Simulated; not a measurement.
# BH4+ (singlet): correlated methods under varied settings at distance B1–H3 = 3.207 Å

Aim: run BH4+ (singlet) at one geometry under a spread of methods and options, and see what each costs and gives.

The runs use an electronic-structure code, Gaussian basis; the settings change from run to run.

21 further runs of the same task are left out: 1 for a mislabelled method, 15 that didn't finish, 5 set aside as unsound or not needed.

## (1) The system

The geometry derives from a PBE0/def2-TZVP stationary point (not a proven minimum). One bond is set to the value named and the two fragments are kept rigid.

5 atoms, charge 1, spin multiplicity 1.

Atoms are counted from 1 here; the program's logs count them from 0.

Bond lengths: B1–H2 1.210 Å, B1–H4 1.210 Å, B1–H5 1.210 Å. Angles: H2–B1–H4 90.0°, H2–B1–H5 180.0°, H4–B1–H5 90.0°.

Coordinates:

```tsv
atom	x (Å)	y (Å)	z (Å)
B1	0.0024	0.0952	-0.0965
H2	-0.0132	0.9567	0.7533
H3	-0.0541	-2.1572	2.1856
H4	0.0237	0.9452	-0.9577
H5	0.0180	-0.7662	-0.9463
```

## (2) NEVPT4(SD)(2,6)/6-31G*

Contents of in.yaml:

```yaml
crystal:
  periodic: [false, false, false]
  atoms:
    - {symbol: B, position_ang: [0.002389, 0.095239, -0.096495]}
    - {symbol: H, position_ang: [-0.013194, 0.956665, 0.753338]}
    - {symbol: H, position_ang: [-0.054118, -2.157206, 2.185642]}
    - {symbol: H, position_ang: [0.023712, 0.945206, -0.957666]}
    - {symbol: H, position_ang: [0.017972, -0.766187, -0.946328]}
basis:
  gaussian: {orbitals: "6-31G*"}
total_charge: 1
correlation: {method: fic_nevpt4_sd, electrons: all, active_space: {window: {electrons: 2, orbitals: 6}}}
```

The run is started by

```
$ dft run in.yaml --threads 1 --pin off --events-out ev --progress --plain --max-ram 2393MiB
```

Output:

```text
Functional definition: HF
  name "HF"
  cite "Fock, Z. Phys. 61, 126 (1930) doi:10.1007/BF01340294"
  parent pbe
  exchange = exact_x
  correlation = 0
267 factors; integrals over basis functions are off by at most 7.3e-4 eV
mean field evaluation 1: about -715.9263 eV, gradient 1.4e1 eV
mean field evaluation 2: about -715.9259 eV, gradient 1.4e1 eV
mean field evaluation 4: about -717.4354 eV, gradient 1.8e0 eV
mean field evaluation 8: about -717.4734 eV, gradient 1.5e-5 eV
mean field -717.47341503 eV, -26.3666616814 hartree, gradient 2.4e-6 eV, S^2 0.000000; 0 other end points of the search recorded, 0 dependent functions left out; unrestricted orbitals would lower it
reference -717.47341503 eV, -26.3666616814 hartree; 4, 4 occupied and 19, 19 virtual orbitals, 267 factors
state -719.82375975 eV, -26.4530352569 hartree
state -719.82375975 eV, -26.4530352569 hartree; corrected -722.14877604 eV, -26.5384780294 hartree
WARN: 3 active orbitals are nearly empty or full. The corrections depend on them more than the energy does, and are more stable in an active space without them
Total energy: -722.14877604 eV, -26.5384780294 hartree
```

It took 2.6 s on 1 thread of Intel Xeon Platinum 8375C at 2.90GHz, shared host.

From the report: 36 determinants; active occupations 1.28, 0.72, 0.00, 0.00, 0.00, 0.00. The report marks this result as in doubt.

## (3) NEVPT2(2,10)/cc-pVDZ

Changes to in.yaml since step 2:

```diff
@@ -9,4 +9,6 @@
 basis:
-  gaussian: {orbitals: "6-31G*"}
+  gaussian: {orbitals: cc-pVDZ}
 total_charge: 1
-correlation: {method: fic_nevpt4_sd, electrons: all, active_space: {window: {electrons: 2, orbitals: 6}}}
+correlation: {method: sc_nevpt2, electrons: outside_noble_gas, active_space: {window: {electrons: 2, orbitals: 10}}}
+scf: {lower_state_search: off}
+output: {forces: true}
```

Launched as before.

Output, shortened:

```text
Functional definition: HF
  name "HF"
  cite "Fock, Z. Phys. 61, 126 (1930) doi:10.1007/BF01340294"
  parent pbe
[...]
304 factors; integrals over basis functions are off by at most 1.2e-3 eV
[...]
mean field -717.60119244 eV, -26.3713574145 hartree, gradient 1.6e-6 eV, S^2 0.000000; 0 other end points of the search recorded, 0 dependent functions left out
reference -717.60119244 eV, -26.3713574145 hartree; 4, 4 occupied and 30, 30 virtual orbitals, 304 factors
state -719.97625622 eV, -26.4586393988 hartree
state -719.97625622 eV, -26.4586393988 hartree; corrected -721.79780665 eV, -26.5255801424 hartree
WARN: 7 active orbitals are nearly empty or full. The corrections depend on them more than the energy does, and are more stable in an active space without them
[...]
Total energy: -721.79780665 eV, -26.5255801424 hartree
Atom 0 at     0.002389     0.095239    -0.096495 Å, force    -0.035615    -1.419667     1.438381 eV/Å
Atom 1 at    -0.013194     0.956665     0.753338 Å, force    -0.003649    -0.395742     0.110170 eV/Å
Atom 2 at    -0.054118    -2.157206     2.185642 Å, force     0.005875     0.234185    -0.237272 eV/Å
Atom 3 at     0.023712     0.945206    -0.957666 Å, force     0.042300     1.686138    -1.708364 eV/Å
Atom 4 at     0.017972    -0.766187    -0.946328 Å, force    -0.008910    -0.104913     0.397085 eV/Å
Dipole moment:     0.004129     0.164595    -0.166765 e Å
Checks for a lower state left out: stability, starts, cluster_reference, orbital_swaps, neighbouring_geometries, increment
```

It took 3.2 s on 1 thread of Intel Xeon Platinum 8375C at 2.90GHz, shared host.

From the report: 44 determinants; active occupations 1.29, 0.71, 0.00, 0.00, 0.00, 0.00, 0.00, 0.00, 0.00, 0.00. The report marks this result as in doubt.

## (4) MP2 on RHF/6-31++G**

Changes to in.yaml since step 3:

```diff
@@ -9,6 +9,5 @@
 basis:
-  gaussian: {orbitals: cc-pVDZ}
+  gaussian: {orbitals: "6-31++G**"}
 total_charge: 1
-correlation: {method: sc_nevpt2, electrons: outside_noble_gas, active_space: {window: {electrons: 2, orbitals: 10}}}
-scf: {lower_state_search: off}
-output: {forces: true}
+magnetization: {spin_polarized: false}
+correlation: {method: mp2, electrons: outside_noble_gas}
```

Launched as before.

Output, shortened:

```text
Functional definition: HF
  name "HF"
  cite "Fock, Z. Phys. 61, 126 (1930) doi:10.1007/BF01340294"
  parent pbe
[...]
394 factors; integrals over basis functions are off by at most 1.6e-3 eV
[...]
mean field -717.62133726 eV, -26.3720977231 hartree, gradient 1.5e-6 eV, S^2 0.000000; 0 other end points of the search recorded, 0 dependent functions left out; unrestricted orbitals would lower it
[...]
unrestricted determinant -720.06300588 eV, -26.4618273899 hartree, S^2 1.0013
1 core orbitals not correlated: weight in the atoms' cores, before any rotation towards them, 1.000 or more for the frozen orbitals, at most 0.000 for the correlated occupied ones
reference -717.62133726 eV, -26.3720977231 hartree; 3, 3 occupied and 39, 39 virtual orbitals, 394 factors
second order -3.41372308 eV of doubles, -0.00000000 eV of singles
Total energy: -721.03506034 eV, -26.4975497324 hartree
```

Run time: 0.21 s. Hardware: 1 thread of Intel Xeon Platinum 8375C at 2.90GHz, shared host.

## (5) BCCD(T)/6-31G

Changes to in.yaml since step 4:

```diff
@@ -9,5 +9,7 @@
 basis:
-  gaussian: {orbitals: "6-31++G**"}
+  gaussian: {orbitals: 6-31G}
 total_charge: 1
 magnetization: {spin_polarized: false}
-correlation: {method: mp2, electrons: outside_noble_gas}
+hamiltonian: {xc: {name: r2SCAN}}
+correlation: {method: bccd_t, electrons: outside_noble_gas}
+scf: {lower_state_search: light}
```

The command is unchanged.

Output, shortened:

```text
Functional definition: r2SCAN
  name "r2SCAN"
  cite "Furness, Kaplan, Ning, Perdew & Sun, J. Phys. Chem. Lett. 11, 8208 (2020) doi:10.1021/acs.jpclett.0c02405"
  cite "Furness, Kaplan, Ning, Perdew & Sun, J. Phys. Chem. Lett. 11, 9248 (2020) doi:10.1021/acs.jpclett.0c03077"
  parent r2scan
[...]
254 factors; integrals over basis functions are off by at most 2.7e-4 eV
[...]
mean field -724.07593690 eV, -26.6092998849 hartree, gradient 3.3e-6 eV, S^2 0.000000; 0 other end points of the search recorded, 0 dependent functions left out; unrestricted orbitals would lower it
[...]
unrestricted determinant -719.53761908 eV, -26.4425197809 hartree, S^2 0.9983
1 core orbitals not correlated: weight in the atoms' cores, before any rotation towards them, 1.000 or more for the frozen orbitals, at most 0.000 for the correlated occupied ones
reference -716.76097432 eV, -26.3404799684 hartree; 3, 3 occupied and 13, 13 virtual orbitals, 254 factors
second order -3.13827241 eV of doubles, -0.44215767 eV of singles
cycle   1  -2.90335831 eV  change   -5.4e-1 eV  update   1.1e-1
[...]
cycle  17  -4.26642708 eV  change    5.7e-7 eV  update   4.8e-7
perturbative correction -0.19688914 eV, -0.0072355423 hartree
WARN: these amplitudes may be one of several solutions (largest doubles amplitude 0.66, level shift 6.14 eV)
Total energy: -721.22429054 eV, -26.5045038138 hartree
```

Run time: 1.4 s. Hardware: 1 thread of Intel Xeon Platinum 8375C at 2.90GHz, shared host.

From the report: correlation -4.4633 eV; largest double amplitude 0.66. The report flags that the cluster equations may have other roots.

## (6) CCSD(T)/cc-pVDZ

Changes to in.yaml since step 5:

```diff
@@ -9,7 +9,7 @@
 basis:
-  gaussian: {orbitals: 6-31G}
+  gaussian: {orbitals: cc-pVDZ}
 total_charge: 1
-magnetization: {spin_polarized: false}
-hamiltonian: {xc: {name: r2SCAN}}
-correlation: {method: bccd_t, electrons: outside_noble_gas}
+magnetization: {spin_polarized: true, initial_magnetization: 0}
+hamiltonian: {xc: {name: PBE}}
+correlation: {method: ccsd_t, electrons: valence, diis_vectors: 12}
 scf: {lower_state_search: light}
```

The command is unchanged.

Output, shortened:

```text
Functional definition: PBE
  name "PBE"
  cite "Perdew, Burke & Ernzerhof, Phys. Rev. Lett. 77, 3865 (1996) doi:10.1103/PhysRevLett.77.3865"
  parent pbe
[...]
304 factors; integrals over basis functions are off by at most 1.2e-3 eV
[...]
mean field -724.40183651 eV, -26.6212764744 hartree, gradient 2.8e-6 eV, S^2 0.667921; 5 other end points of the search recorded, 0 dependent functions left out
1 core orbitals not correlated: weight in the atoms' cores, before any rotation towards them, 1.000 or more for the frozen orbitals, at most 0.000 for the correlated occupied ones
reference -719.00720045 eV, -26.4230272561 hartree; 3, 3 occupied and 30, 30 virtual orbitals, 304 factors
second order -2.35558627 eV of doubles, -0.46649846 eV of singles
cycle   1  -2.93591283 eV  change   -6.9e-1 eV  update   8.4e-2
[...]
cycle  19  -3.50714739 eV  change    5.4e-7 eV  update   1.1e-6
perturbative correction -0.04831245 eV, -0.0017754498 hartree
WARN: these amplitudes may be one of several solutions (largest doubles amplitude 0.08, level shift 6.27 eV)
Total energy: -722.56266029 eV, -26.5536879952 hartree
```

Run time: 2.7 s. Hardware: 1 thread of Intel Xeon Platinum 8375C at 2.90GHz, shared host.

From the report: ⟨S²⟩ of the determinant 0.668 (pure singlet: 0.00); correlation -3.5555 eV; T1 0.123; largest double amplitude 0.08. The determinant is far from a pure spin state, so its energy mixes those of several spin states (harmless only where they are near-degenerate, as at dissociation). The orbitals are Kohn-Sham ones, so correlation energy and T1 don't compare with those on Hartree-Fock orbitals. The report flags that the cluster equations may have other roots.

## (7) CCSDT(Q)/B on RHF/def2-SVP

Contents of in.yaml:

```yaml
crystal:
  periodic: [false, false, false]
  atoms:
    - {symbol: B, position_ang: [0.002389, 0.095239, -0.096495]}
    - {symbol: H, position_ang: [-0.013194, 0.956665, 0.753338]}
    - {symbol: H, position_ang: [-0.054118, -2.157206, 2.185642]}
    - {symbol: H, position_ang: [0.023712, 0.945206, -0.957666]}
    - {symbol: H, position_ang: [0.017972, -0.766187, -0.946328]}
basis:
  gaussian: {orbitals: def2-SVP, point_charges: [{charge: 1.00, position_ang: [3.927, -0.270, -0.220]}]}
total_charge: 1
magnetization: {spin_polarized: false}
hamiltonian: {pseudopotentials: {relativity: scalar}}
correlation: {method: ccsdt_q_b, electrons: outside_noble_gas, diis_vectors: 1}
scf: {lower_state_search: off}
output: {forces: true}
```

The command is unchanged.

Output, shortened:

```text
Functional definition: HF
  name "HF"
  cite "Fock, Z. Phys. 61, 126 (1930) doi:10.1007/BF01340294"
  parent pbe
[...]
608 factors; integrals over basis functions are off by at most 2.0e-7 eV
[...]
mean field -714.08312989 eV, -26.2420710004 hartree, gradient 2.3e-6 eV, S^2 0.000000; 0 other end points of the search recorded, 0 dependent functions left out; unrestricted orbitals would lower it
1 core orbitals not correlated: weight in the atoms' cores, before any rotation towards them, 1.000 or more for the frozen orbitals, at most 0.000 for the correlated occupied ones
reference -714.08312989 eV, -26.2420710004 hartree; 3, 3 occupied and 30, 30 virtual orbitals, 608 factors
second order -3.20480374 eV of doubles, -0.00000000 eV of singles
cycle   1  -3.40521320 eV  change   -4.6e-1 eV  update   1.7e-1
[...]
cycle  55  -4.62128889 eV  change   -3.1e-7 eV  update   5.4e-8
perturbative correction -0.01593574 eV, -0.0005856276 hartree
WARN: these amplitudes may be one of several solutions (largest doubles amplitude 0.82, level shift 3.33 eV)
[...]
Total energy: -718.72035451 eV, -26.4124858622 hartree
Relativity: scalar
Atom 0 at     0.002389     0.095239    -0.096495 Å, force    -0.754535    -1.365671     1.345101 eV/Å
Atom 1 at    -0.013194     0.956665     0.753338 Å, force     0.035242    -0.180763     0.391800 eV/Å
Atom 2 at    -0.054118    -2.157206     2.185642 Å, force    -0.020879     0.288281    -0.287206 eV/Å
Atom 3 at     0.023712     0.945206    -0.957666 Å, force    -0.109889     1.736290    -1.683282 eV/Å
Atom 4 at     0.017972    -0.766187    -0.946328 Å, force     0.040412    -0.385367     0.242611 eV/Å
Dipole moment:    -0.072124     0.135652    -0.118994 e Å
Checks for a lower state left out: starts, cluster_reference, orbital_swaps, neighbouring_geometries, increment
```

Wall time 17 s (1 thread of Intel Xeon Platinum 8375C at 2.90GHz, shared host); peak memory 0.31 GiB.

From the report: correlation -4.6372 eV; T1 0.206; largest double amplitude 0.82. The report flags that the cluster equations may have other roots.

## (8) All runs side by side

Where basis and cores are those of an earlier FCI/cc-pVDZ run (-722.6566 eV), and the state is the same kind, the miss against it is given. † marks a result that the program doubts.

```tsv
level	correlated	functions	energy (eV)	from FCI (meV)	time
NEVPT4(SD)(2,6)/6-31G* †	all	23	-722.1488		2.6 s
NEVPT2(2,10)/cc-pVDZ †	outside noble gas	34	-721.7978	858.8	3.2 s
MP2 on RHF/6-31++G**	outside noble gas	43	-721.0351		0.21 s
BCCD(T)/6-31G (on r2SCAN orbitals) †	outside noble gas	17	-721.2243		1.4 s
CCSD(T)/cc-pVDZ (on PBE orbitals) †	valence	34	-722.5627	93.9	2.7 s
CCSDT(Q)/B on RHF/def2-SVP (beside a point charge, relativity set) †	outside noble gas	34	-718.7204		17 s
```

## (9) What came out

```
quantity                                                                       value
    runs                                                                           6
quickest                                                MP2 on RHF/6-31++G**, 0.21 s
 slowest  CCSDT(Q)/B on RHF/def2-SVP (beside a point charge, relativity set) †, 17 s
```

In words: Total energies in different bases, with other cores or another treatment of relativity can't be set against each other. CCSDT(Q)/B on RHF/def2-SVP (beside a point charge, relativity set) † took 79 times as long as MP2 on RHF/6-31++G**; the jobs differ in more than the method. Among the correlated runs with a miss given, it spans +94 to +859 meV. Cores frozen from Kohn-Sham orbitals shift the total energy.
